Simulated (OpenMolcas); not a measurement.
**C2H2O (ethenone) at BLYP/def2-SVPD**

We compute a single-point energy of C2H2O (ethenone). 

The calculation is run with OpenMolcas 26.06.

5 further runs of the same task are left out: 5 set aside as unsound or not needed.

## 1. Starting point

C2H2O: 5 atoms, total charge 0, spin state singlet. SMILES: `C=C=O`. The coordinates come from a PBE0-D4/def2-TZVP relaxation.

Bond lengths: C1–C2 1.307 Å, C2–O3 1.156 Å, C1–H4 1.080 Å, C1–H5 1.080 Å. Angles: C1–C2–O3 180.0°, C2–C1–H4 119.5°, C2–C1–H5 119.5°, H4–C1–H5 121.1°.

## 2. The energy at BLYP/def2-SVPD

job.input

```
* C2H2O Kohn-Sham DFT
&gateway
baslib
$CurrDir
coord
5
bohr
C     -0.68370291     0.52723359    -0.51154886
C      1.01157039    -0.81220429     0.68502572
O      2.51144602    -1.99744051     1.74365030
H     -2.27541923    -0.41063749    -1.37779932
H     -0.46959694     2.55377588    -0.61756250
basis
def2-SVPD
group
NoSym
&seward
&scf
ksdft
BLYP
thresholds
1e-07 0.0001 0.0001 0.001
prorbitals
0
```

The basis set def2-SVPD is read from a file made from the Basis Set Exchange's data (not shown).

Started as:

```console
export MOLCAS_MEM=1860
pymolcas job.input > job.log
```

**Question.** What will come out? Wanted: total energy; dipole moment; HOMO energy; LUMO energy; HOMO–LUMO gap.

Computed results:

Level: BLYP/def2-SVPD.

| quantity | value |
| --- | --- |
| total energy | -152.46119 Eh |
| dipole moment | 1.44 D |
| HOMO energy | -5.78 eV |
| LUMO energy | -2.04 eV |
| HOMO–LUMO gap | 3.75 eV |

Mulliken charges run from -0.28 on O3 to +0.43 on C2; in a basis this large or diffuse they mean little. Experiment gives 1.42 D for the dipole moment (NIST CCCBDB), so the computed value is 0.02 D (1.6 %) too high.

**Sources of the measured values.**

From NIST CCCBDB, for the gas: dipole moment 1.42 D.

The OpenMolcas run behind this (5 atoms in its input) needed 7.2 s of wall time on one thread of Intel Xeon Platinum 8488C (Sapphire Rapids). The host was shared with other jobs.
